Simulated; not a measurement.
# C₃H₄S: one molecule under many settings, part 2 of 2

Gaussian basis; the settings change from run to run.

### 7 LC-wPBE/cc-pVDZ

This run has multiplicity 3, restricted open-shell orbitals, density fitting with cc-pVTZ-jkfit.

in.yaml

```yaml
crystal:
  periodic: [false, false, false]
  atoms:
    - {symbol: C, position_ang: [-0.385492, 1.026449, -0.622892]}
    - {symbol: C, position_ang: [-0.460374, -0.162887, -0.019144]}
    - {symbol: C, position_ang: [0.702007, -0.804455, 0.544053]}
    - {symbol: S, position_ang: [0.704656, -2.239293, 1.290780]}
    - {symbol: H, position_ang: [0.560047, 1.552217, -0.709585]}
    - {symbol: H, position_ang: [-1.259244, 1.507520, -1.045644]}
    - {symbol: H, position_ang: [-1.403986, -0.692289, 0.069852]}
    - {symbol: H, position_ang: [1.634686, -0.244264, 0.436880]}
basis:
  gaussian: {orbitals: cc-pVDZ, fitting: {mean_field: cc-pVTZ-jkfit}}
magnetization: {spin_polarized: false, initial_magnetization: 2}
hamiltonian: {xc: {name: LC-wPBE}}
```

Launch:

```console
$ dft run in.yaml --threads 2 --pin off --events-out ev --progress --plain --max-ram 4352MiB
```

The log of the run:

```text
Functional definition: LC-wPBE
  name "LC-wPBE"
  cite "Vydrov & Scuseria, J. Chem. Phys. 125, 234109 (2006) doi:10.1063/1.2409292"
  cite "Heyd & Scuseria, J. Chem. Phys. 120, 7274 (2004) doi:10.1063/1.1668634"
  cite "Ernzerhof & Perdew, J. Chem. Phys. 109, 3313 (1998) doi:10.1063/1.476928"
  cite "Perdew, Burke & Ernzerhof, Phys. Rev. Lett. 77, 3865 (1996) doi:10.1103/PhysRevLett.77.3865"
  parent pbe
  parameter omega = 0.4/bohr
  exchange = pbe_x_sr(omega) + exact_x_lr(omega)
  correlation = pbe_c
478 factors; integrals over basis functions are off by at most 5.3e-2 eV
478 factors; integrals over basis functions are off by at most 3.2e-6 eV
mean field evaluation 1: about -13999.9513 eV, gradient 3.1e1 eV
mean field evaluation 2: about -13999.9552 eV, gradient 3.1e1 eV
mean field evaluation 4: about -14002.3249 eV, gradient 1.3e1 eV
mean field evaluation 8: about -14003.1017 eV, gradient 2.7e-1 eV
mean field evaluation 16: about -14003.1020 eV, gradient 5.4e-4 eV
mean field -14003.10202506 eV, -514.6045077775 hartree, gradient 3.5e-5 eV, S^2 2.000000; 2 other end points of the search recorded, 0 dependent functions left out
reference -14003.10202507 eV, -514.6045077777 hartree; 20, 18 occupied and 60, 62 virtual orbitals, 478 factors
Total energy: -14003.10202507 eV, -514.6045077777 hartree
```

It took 2.6 s on 2 threads of Arm Neoverse V1, shared host.

### 8 SPW92/6-31++G**

Set apart from the defaults: coordinates scaled by 1.25, finite nuclei, high accuracy.

in.yaml

```yaml
crystal:
  periodic: [false, false, false]
  atoms:
    - {symbol: C, position_ang: [-0.481865, 1.283061, -0.778615]}
    - {symbol: C, position_ang: [-0.575467, -0.203608, -0.023929]}
    - {symbol: C, position_ang: [0.877508, -1.005569, 0.680066]}
    - {symbol: S, position_ang: [0.880820, -2.799116, 1.613475]}
    - {symbol: H, position_ang: [0.700058, 1.940271, -0.886982]}
    - {symbol: H, position_ang: [-1.574055, 1.884400, -1.307055]}
    - {symbol: H, position_ang: [-1.754982, -0.865361, 0.087315]}
    - {symbol: H, position_ang: [2.043357, -0.305330, 0.546100]}
basis:
  gaussian: {orbitals: "6-31++G**", nuclear_model: gaussian}
hamiltonian: {xc: {name: SPW92}}
accuracy: high
output: {forces: true}
```

The command is unchanged.

The log of the run:

```text
Functional definition: SPW92
  name "SPW92"
  cite "Dirac, Proc. Camb. Phil. Soc. 26, 376 (1930) doi:10.1017/S0305004100016108"
  cite "Slater, Phys. Rev. 81, 385 (1951) doi:10.1103/PhysRev.81.385"
  cite "Perdew & Wang, Phys. Rev. B 45, 13244 (1992) doi:10.1103/PhysRevB.45.13244"
  exchange = slater_x
  correlation = pw_c
2197 factors; integrals over basis functions are off by at most 3.9e-9 eV
mean field evaluation 1: about -13922.4600 eV, gradient 6.4e1 eV
mean field evaluation 2: about -13804.0550 eV, gradient 1.6e2 eV
mean field evaluation 4: about -13930.5146 eV, gradient 3.9e1 eV
mean field evaluation 8: about -13935.1237 eV, gradient 2.0e0 eV
mean field evaluation 16: about -13935.1325 eV, gradient 1.1e-3 eV
mean field -13935.13248354 eV, -512.1066731982 hartree, gradient 6.8e-8 eV, S^2 0.000000; 1 other end points of the search recorded, 0 dependent functions left out
the calculation of the forces begins
reference -13935.13248913 eV, -512.1066734036 hartree; 19, 19 occupied and 85, 85 virtual orbitals, 2197 factors
Total energy: -13935.13248913 eV, -512.1066734036 hartree
Atom 0 at    -0.481865     1.283061    -0.778615 Å, force     0.085282    -2.824892     1.486005 eV/Å
Atom 1 at    -0.575467    -0.203608    -0.023929 Å, force     0.951049     2.155827    -0.933339 eV/Å
Atom 2 at     0.877508    -1.005569     0.680066 Å, force    -0.760447    -0.386526     0.050765 eV/Å
Atom 3 at     0.880820    -2.799116     1.613475 Å, force    -0.169737     5.424534    -2.854605 eV/Å
Atom 4 at     0.700058     1.940271    -0.886982 Å, force    -3.767847    -2.243968     0.422850 eV/Å
Atom 5 at    -1.574055     1.884400    -1.307055 Å, force     3.455054    -2.099275     1.774140 eV/Å
Atom 6 at    -1.754982    -0.865361     0.087315 Å, force     3.832220     2.130942    -0.351529 eV/Å
Atom 7 at     2.043357    -0.305330     0.546100 Å, force    -3.625574    -2.156642     0.405712 eV/Å
Dipole moment:    -0.165833     0.686236    -0.389635 e Å
```

Wall time 4.2 s (2 threads of Arm Neoverse V1, shared host).

Largest force 6.132 eV/Å, dipole 3.87 D.

### 9 wB97M-V/def2-mTZVP

Set apart from the defaults: atoms shaken by 0.08 Å, the search for lower states set to off.

in.yaml

```yaml
crystal:
  periodic: [false, false, false]
  atoms:
    - {symbol: C, position_ang: [-0.301340, 1.051888, -0.719010]}
    - {symbol: C, position_ang: [-0.372824, -0.191522, -0.131669]}
    - {symbol: C, position_ang: [0.703138, -0.781434, 0.528103]}
    - {symbol: S, position_ang: [0.667554, -2.302757, 1.284544]}
    - {symbol: H, position_ang: [0.563478, 1.602599, -0.578913]}
    - {symbol: H, position_ang: [-1.090410, 1.458592, -1.067886]}
    - {symbol: H, position_ang: [-1.439255, -0.681009, 0.073561]}
    - {symbol: H, position_ang: [1.716557, -0.240109, 0.411231]}
basis:
  gaussian: {orbitals: def2-mTZVP}
hamiltonian: {xc: {name: wB97M-V}}
scf: {lower_state_search: off}
```

Same command.

The log of the run:

```text
Functional definition: wB97M-V
  name "wB97M-V"
  cite "Mardirossian & Head-Gordon, J. Chem. Phys. 144, 214110 (2016) doi:10.1063/1.4952647"
  cite "Becke, J. Chem. Phys. 107, 8554 (1997) doi:10.1063/1.475007"
  cite "Vydrov & Van Voorhis, J. Chem. Phys. 133, 244103 (2010) doi:10.1063/1.3521275"
  # Of w^i u^j: cxij and so on, Table III.
  parameter omega = 0.3/bohr
  parameter cx = 0.15
  parameter cx01 = 1.007
  parameter cx10 = 0.259
  parameter css00 = 0.443
  parameter css04 = -1.437
  parameter css10 = -4.535
  parameter css20 = -3.390
  parameter css43 = 4.278
  parameter cos00 = 1.000
  parameter cos10 = 1.358
  parameter cos20 = 2.924
  parameter cos21 = -8.812
  parameter cos60 = -1.390
  parameter cos61 = 9.142
  parameter b = 6.0
  parameter c = 0.01
  gx(w, u) = 1 - cx + cx01*u + cx10*w
  gss(w, u) = css00 + css04*u^4 + css10*w + css20*w^2 + css43*w^4*u^3
  gos(w, u) = cos00 + cos10*w + (cos20 + cos21*u)*w^2 + (cos60 + cos61*u)*w^6
  exchange = spin_sum(e_x_unif_sr(omega)*gx(b97_w, b97_u_x)) + cx*exact_x_sr(omega) + exact_x_lr(omega)
  correlation = spin_sum(e_c_pw_mod_same_spin*gss(b97_w, b97_u_same))
      + integral(e_c_pw_mod_opposite_spin*gos(b97_w_opposite, b97_u_opposite)) + vv10(b, c)
these checks for a lower state are left out or cut short: stability, starts, cluster_reference, orbital_swaps, neighbouring_geometries, increment
954 factors; their error is unknown
241 factors; integrals over basis functions are off by at most 6.5e-6 eV
mean field evaluation 1: about -14005.3459 eV, gradient 3.5e1 eV
mean field evaluation 2: about -14006.2330 eV, gradient 2.8e1 eV
mean field evaluation 4: about -14008.1769 eV, gradient 1.9e0 eV
mean field evaluation 8: about -14008.1927 eV, gradient 7.9e-2 eV
mean field evaluation 16: about -14008.1990 eV, gradient 2.9e-4 eV
mean field -14008.19895224 eV, -514.7918163966 hartree, gradient 6.5e-6 eV, S^2 0.000000; 0 other end points of the search recorded, 0 dependent functions left out
reference -14008.19899414 eV, -514.7918179364 hartree; 19, 19 occupied and 72, 72 virtual orbitals, 954 factors
Total energy: -14008.19899414 eV, -514.7918179364 hartree
Checks for a lower state left out: stability, starts, cluster_reference, orbital_swaps, neighbouring_geometries, increment
```

Wall time 3.5 s (2 threads of Arm Neoverse V1, shared host).

### 10 r2SCAN50/6-31G

Set apart from the defaults: coordinates scaled by 0.96, a grid of angular degree 23, D3(BJ) with three-body dispersion, high accuracy.

in.yaml

```yaml
crystal:
  periodic: [false, false, false]
  atoms:
    - {symbol: C, position_ang: [-0.370072, 0.985391, -0.597977]}
    - {symbol: C, position_ang: [-0.441959, -0.156371, -0.018378]}
    - {symbol: C, position_ang: [0.673926, -0.772277, 0.522291]}
    - {symbol: S, position_ang: [0.676470, -2.149721, 1.239149]}
    - {symbol: H, position_ang: [0.537645, 1.490128, -0.681202]}
    - {symbol: H, position_ang: [-1.208874, 1.447220, -1.003819]}
    - {symbol: H, position_ang: [-1.347826, -0.664597, 0.067058]}
    - {symbol: H, position_ang: [1.569298, -0.234493, 0.419405]}
basis:
  gaussian: {orbitals: 6-31G, final_grid: {core_spheres: 8, valence_spheres: 7, degree: 23}}
hamiltonian: {xc: {name: r2SCAN50}, dispersion: d3bjatm}
accuracy: high
```

Launched as before.

The log of the run:

```text
Functional definition: r2SCAN50
  name "r2SCAN50"
  cite "Bursch, Neugebauer, Ehlert & Grimme, J. Chem. Phys. 156, 134105 (2022) doi:10.1063/5.0086040"
  cite "Furness, Kaplan, Ning, Perdew & Sun, J. Phys. Chem. Lett. 11, 8208 (2020) doi:10.1021/acs.jpclett.0c02405"
  cite "Furness, Kaplan, Ning, Perdew & Sun, J. Phys. Chem. Lett. 11, 9248 (2020) doi:10.1021/acs.jpclett.0c03077"
  parent r2scan
  parameter a = 0.5
  parameter k0 = 0.174
  parameter k1 = 0.065
  parameter a1 = 4.9479
  exchange = (1 - a)*r2scan_x(k0 = k0, k1 = k1, a1 = a1) + a*exact_x
  correlation = r2scan_c
1205 factors; integrals over basis functions are off by at most 3.8e-9 eV
mean field evaluation 1: about -14001.9673 eV, gradient 2.5e1 eV
mean field evaluation 2: about -14002.7308 eV, gradient 1.8e1 eV
mean field evaluation 4: about -14003.5958 eV, gradient 1.1e0 eV
mean field evaluation 8: about -14004.0286 eV, gradient 2.6e-1 eV
mean field evaluation 16: about -14004.0289 eV, gradient 3.1e-5 eV
mean field -14004.02885420 eV, -514.6385681203 hartree, gradient 2.6e-8 eV, S^2 0.000000; 0 other end points of the search recorded, 0 dependent functions left out
reference -14004.02885465 eV, -514.6385681368 hartree; 19, 19 occupied and 29, 29 virtual orbitals, 1205 factors
Total energy: -14004.08691626 eV, -514.6407018614 hartree
```

It took 1.4 s on 2 threads of Arm Neoverse V1, shared host.

### 11 All runs side by side

```
             level  charge  multiplicity  geometry  functions  energy (eV)    time
      SPW92/STO-3G       0             1   relaxed         28   -13782.855  0.45 s
    wB97X/def2-SVP       0             1   relaxed         80   -14003.500   2.4 s
  wB97X/cc-pVTZ-DK       0             1   relaxed        180   -14041.698     7 s
   BLYP/def2-mTZVP       1             2   relaxed         91   -14001.892     7 s
B97M-V/aug-pcseg-2       0             1   relaxed        280   -14009.174    31 s
   LC-wPBE/cc-pVDZ       0             3   relaxed         80   -14003.102   2.6 s
   SPW92/6-31++G**       0             1    scaled        104   -13935.132   4.2 s
wB97M-V/def2-mTZVP       0             1    shaken         91   -14008.199   3.5 s
    r2SCAN50/6-31G       0             1    scaled         48   -14004.087   1.4 s
```

### 12 Summary of results

What follows sums up all 2 parts.

```
                                         quantity                     value
                                             runs                         9
                                         quickest      SPW92/STO-3G, 0.45 s
                                          slowest  B97M-V/aug-pcseg-2, 31 s
spread of total energies, same state and geometry                  258.8 eV
                  dipole, same state and geometry            1.20 to 2.79 D
```

What this shows: B97M-V/aug-pcseg-2 took 68 times as long as SPW92/STO-3G. The jobs differ in tasks and options as well as level. Total energies at one charge and spin differ by 259 eV between levels, so only differences within one level mean anything. Some of these runs are scalar-relativistic and others not, which shifts the totals of all-electron atoms past neon by eV; core potentials, where a basis has them, take the core out of the total altogether. At the PBE0-D4/def2-TZVP geometry and in the same state, runs without warnings or point charges leave forces up to 0.95 eV/Å (SPW92/STO-3G), against 6.1 eV/Å where the atoms were moved.
